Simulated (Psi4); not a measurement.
**SO2 (sulfur dioxide) at wB97M-V/jun-cc-pVTZ (sweep point 8)**

What is the energy change on altering one bond length of SO2 (sulfur dioxide) at wB97M-V/jun-cc-pVTZ (sweep point 8)? 

The calculation is run with Psi4 1.11.

**Experimental background.**

In its ground state SO$_2$ is a bent molecule with two equivalent, short S–O bonds of multiple-bond character, whose motions are a symmetric stretch $\nu_1$, a bend $\nu_2$ and an antisymmetric stretch $\nu_3$.

For the ground state, FTIR absorption of 1000 µL/L SO$_2$ in SF$_6$ at about atmospheric pressure has its characteristic peak at $1360$ cm$^{-1}$ [2]. The source calls this the symmetrical stretch [2], but the position is that of $\nu_3$; $\nu_1$ lies well below it. The monomer in its stable site in solid argon at 10 K has $\nu_3$ at $1355.0$ cm$^{-1}$ [3], and the small difference may come from the matrix.

Most of the values here are for the excited $\tilde{C}\,^1B_2$ state. Its 0–0 origin, from rotationally resolved UV spectra of earlier work, is $42573.450 \pm 0.004$ cm$^{-1}$ (uncertainties for this state are $2\sigma$) [1]. This origin includes the change in zero-point energy, which puts it roughly 700 cm$^{-1}$ below the difference between the potential minima. The same earlier work gives $\nu_2 = 377.483 \pm 0.004$ cm$^{-1}$, and a Coriolis-deperturbed fit based on earlier data gives $\nu_1 = 960.047 \pm 0.019$ cm$^{-1}$ [1].

IR-UV double resonance fluorescence in a supersonic jet places the $\nu_3$ fundamental at $212.576 \pm 0.006$ cm$^{-1}$ and the deperturbed levels $(0,0,3)$ and $(0,0,5)$ at $890.943 \pm 0.011$ and $1595.795 \pm 0.013$ cm$^{-1}$ [1]. The step from one to three quanta is thus 678 cm$^{-1}$, more than three times the fundamental, so no harmonic ladder describes this mode. Combination levels include $(0,1,1)$ at $582.196 \pm 0.010$ cm$^{-1}$, also deperturbed, and $(1,0,1)$ at $1261.311 \pm 0.007$ cm$^{-1}$ [1].

The effective rotational constants of the $\tilde{C}$ zero-point level, again from earlier work, are $A = 1.15050 \pm 0.00009$, $B = 0.34751 \pm 0.00005$ and $C = 0.26537 \pm 0.00004$ cm$^{-1}$ [1]. With one quantum of $\nu_3$ they become $1.1474 \pm 0.0016$, $0.3444 \pm 0.0005$ and $0.2614 \pm 0.0004$ cm$^{-1}$ [1].

In the absorption band between 190 and 220 nm, trace SO$_2$ in SF$_6$ has a peak at $205.79$ nm, located from the common zero of first-derivative spectra taken with an excimer lamp [4]. It is a single vibronic feature and not a vertical excitation energy.

Double ionisation of an effusive jet by $40.81$ eV photons, followed by electron and ion coincidences, yields O$_2^+$ + S$^+$ with an onset at about $35.3$ eV and peak intensity at about $36.2$ eV [5]. The channel arises from dication states in the region of $^3B_1$, $^1B_1$ and $^1B_2$, and its onset is well above the thermodynamic threshold for ground-state products [5].

Sources

[1] "Observation of b$_2$ symmetry vibrational levels of the SO$_2$ $\tilde{\mbox{C}}$ $^1$B$_2$ state: Vibrational level staggering, Coriolis interactions, and rotation-vibration constants" (2016, arXiv:1604.06817)
[2] "Electrochemical and Infrared Absorption Spectroscopy Detection of SF6 Decomposition Products" (2017, doi:10.3390/s17112627)
[3] "Structure and IR Spectroscopic Properties of HNCO Complexes with SO2 Isolated in Solid Argon" (2021, doi:10.3390/molecules26216441)
[4] "Application of Excimer Lamp in Quantitative Detection of SF6 Decomposition Component SO2" (2021, doi:10.3390/s21248165)
[5] "Abiotic molecular oxygen production -- ionic pathway from sulphur dioxide" (2021, arXiv:2108.12672)

This is context; the session makes no direct comparison.

## Step 1: The molecule

SO2 has 3 atoms, charge 0, and is taken as a singlet. As SMILES, `O=S=O`. Geometry: relaxed at GFN2-xTB.

Bond lengths: O1–S2 1.434 Å, S2–O3 1.434 Å. Angles: O1–S2–O3 116.4°.

## Step 2: A single-point energy at wB97M-V/jun-cc-pVTZ (sweep point 8)

calc.py

```python
import psi4

psi4.set_memory('1600 MB')
psi4.set_num_threads(1)
psi4.core.set_output_file('o2s.out', False)

mol = psi4.geometry("""
0 1
O     -0.970250     0.629650    -0.459050
S      0.280030     0.371410     0.194090
O      0.690220    -1.001060     0.264960
units angstrom
symmetry c1
""")

psi4.set_options(dict(basis='jun-cc-pVTZ', puream=True, scf_type='pk', dft_radial_points=99, dft_spherical_points=590))

result, w = psi4.energy("WB97M-V", molecule=mol, return_wfn=True)
print('E =', round(result, 9))
for k, v in sorted(psi4.core.scalar_variables().items()):
    print(f'{k:45s} {v:18.10f}')
```

On the command line:

```
$ python calc.py
```

o2s.out:

```text
[...]
  Running in c1 symmetry.
[...]
  Nuclear repulsion =  108.356578885425023
[...]
  Multiplicity = 1
[...]
  Nalpha       = 16
  Nbeta        = 16
[...]
    Number of basis functions: 121
[...]
   @RKS iter   1:  -548.44257833950826    8.39043e-03   6.11979e-03 ADIIS/DIIS
[...]
   @RKS iter   8:  -548.64163902688608   -1.82476e-07   7.07838e-07 DIIS
[...]
    Orbital Energies [Eh]
    ---------------------
    Doubly Occupied:
       1A    -89.401028     2A    -19.395107     3A    -19.395079
       4A     -8.296986     5A     -6.207510     6A     -6.205189
       7A     -6.201186     8A     -1.284737     9A     -1.185852
      10A     -0.762175    11A     -0.612293    12A     -0.612119
      13A     -0.607484    14A     -0.478177    15A     -0.467208
      16A     -0.442711
[...]
  @RKS Final Energy:  -548.64163902688608
   => Energetics <=
    Nuclear Repulsion Energy =            108.3565788854250229
    One-Electron Energy =                -970.6093559728172977
    Two-Electron Energy =                 345.8492144986975632
    DFT Exchange-Correlation Energy =     -32.3705966888435270
    Empirical Dispersion Energy =           0.0000000000000000
    VV10 Nonlocal Energy =                  0.1325202506522033
    Total Energy =                       -548.6416390268860823
[...]
 Multipole Moments:
 ------------------------------------------------------------------------------------
     Multipole            Electronic (a.u.)      Nuclear  (a.u.)        Total (a.u.)
 ------------------------------------------------------------------------------------
 L = 1.  Multiply by 2.5417464519 to convert [e a0] to [Debye]
 Dipole X            :          0.5015483            0.0042658            0.5058140
 Dipole Y            :          0.5528661            0.0046990            0.5575650
 Dipole Z            :         -0.0000000            0.0000000           -0.0000000
 Magnitude           :                                                    0.7528125
[...]
```

On the terminal:

```text
E = -548.641639027
CURRENT ENERGY                                   -548.6416390269
CURRENT REFERENCE ENERGY                         -548.6416390269
DD SOLVATION ENERGY                                 0.0000000000
DFT FUNCTIONAL TOTAL ENERGY                      -548.6416390269
DFT TOTAL ENERGY                                 -548.6416390269
DFT VV10 ENERGY                                     0.1325202507
DFT XC ENERGY                                     -32.3705966888
GRID ELECTRONS ALPHA                               16.0000002235
GRID ELECTRONS BETA                                16.0000002235
GRID ELECTRONS TOTAL                               32.0000004469
NUCLEAR REPULSION ENERGY                          108.3565788854
ONE-ELECTRON ENERGY                              -970.6093559728
PCM POLARIZATION ENERGY                             0.0000000000
PE ENERGY                                           0.0000000000
SCF ITERATION ENERGY                             -548.6416390269
SCF ITERATIONS                                      8.0000000000
SCF TOTAL ENERGY                                 -548.6416390269
TWO-ELECTRON ENERGY                               345.8492144987
XC GRID RADIAL POINTS                              99.0000000000
XC GRID SPHERICAL POINTS                          590.0000000000
XC GRID TOTAL POINTS                           171583.0000000000
```

It took 53 s on 1 thread of Intel Xeon Platinum 8375C at 2.90GHz (Ice Lake), shared host; peak memory 1.1 GiB.

## Step 3: The distorted shape

calc.py

```python
import psi4

psi4.set_memory(1600000000)
psi4.set_num_threads(1)
psi4.set_output_file('output.dat', False)

mol = psi4.geometry("""
0 1
O     -1.298409     1.727651    -0.515747
S     -0.048129     1.469411     0.137393
O      0.690220    -1.001060     0.264960
symmetry c1
""")

psi4.set_options({
    'puream': True,
    'scf_type': 'pk',
    'dft_radial_points': 99,
    'dft_spherical_points': 590,
})

energy_value, wavefunction = psi4.energy("wb97m-v/jun-cc-pVTZ", return_wfn=True)
print(f'wb97m-v/jun-cc-pVTZ energy: {energy_value:.10f} Eh')
```

On the command line:

```
$ python calc.py
```

output.dat:

```text
[...]
  Running in c1 symmetry.
[...]
  Nuclear repulsion =   83.243426766693247
[...]
  Multiplicity = 1
[...]
  Nalpha       = 16
  Nbeta        = 16
[...]
    Number of basis functions: 121
[...]
   @RKS iter   1:  -547.47897895338019    5.86761e-02   9.69150e-03 ADIIS/DIIS
[...]
   @RKS iter  18:  -548.37145280881373   -1.52790e-07   9.47302e-07 DIIS
[...]
    Orbital Energies [Eh]
    ---------------------
    Doubly Occupied:
       1A    -89.405496     2A    -19.475620     3A    -19.377535
       4A     -8.308052     5A     -6.220468     6A     -6.215817
       7A     -6.208944     8A     -1.298193     9A     -0.990312
      10A     -0.835364    11A     -0.619089    12A     -0.613647
      13A     -0.612309    14A     -0.389607    15A     -0.388065
      16A     -0.379685
[...]
  @RKS Final Energy:  -548.37145280881373
   => Energetics <=
    Nuclear Repulsion Energy =             83.2434267666932470
    One-Electron Energy =                -920.4069545504262351
    Two-Electron Energy =                 320.8020075870296068
    DFT Exchange-Correlation Energy =     -32.1443841712773022
    Empirical Dispersion Energy =           0.0000000000000000
    VV10 Nonlocal Energy =                  0.1344515591669666
    Total Energy =                       -548.3714528088137286
[...]
 Multipole Moments:
 ------------------------------------------------------------------------------------
     Multipole            Electronic (a.u.)      Nuclear  (a.u.)        Total (a.u.)
 ------------------------------------------------------------------------------------
 L = 1.  Multiply by 2.5417464519 to convert [e a0] to [Debye]
 Dipole X            :         -0.0714897            0.0029426           -0.0685471
 Dipole Y            :          1.5382419            0.0093295            1.5475715
 Dipole Z            :          0.0000000           -0.0000000            0.0000000
 Magnitude           :                                                    1.5490888
[...]
```

The script printed:

```text
wb97m-v/jun-cc-pVTZ energy: -548.3714528088 Eh
```

Wall time 90 s (1 thread of Intel Xeon Platinum 8375C at 2.90GHz (Ice Lake), shared host); peak memory 1.1 GiB.

## Step 4: Outcome

At wB97M-V/jun-cc-pVTZ (sweep point 8):

```
                                                         quantity          value
                                        first shape: total energy  -548.64164 Eh
                                       first shape: dipole moment         1.91 D
                                         first shape: HOMO energy      -12.05 eV
                                         first shape: LUMO energy       -1.24 eV
                                       first shape: HOMO–LUMO gap       10.81 eV
                                    distorted shape: total energy  -548.37145 Eh
                                   distorted shape: dipole moment         3.94 D
                                     distorted shape: HOMO energy      -10.33 eV
                                     distorted shape: LUMO energy       -3.64 eV
                                   distorted shape: HOMO–LUMO gap        6.69 eV
energy change with the S2–O3 bond stretched from 1.434 to 2.582 Å       7.352 eV
```

In words: With the S2–O3 bond stretched from 1.434 to 2.582 Å the energy rises by 7.35 eV (709 kJ/mol). The first shape isn't relaxed at this level, so the change isn't measured from a minimum. A restricted reference can't describe the breaking bond well at this length.
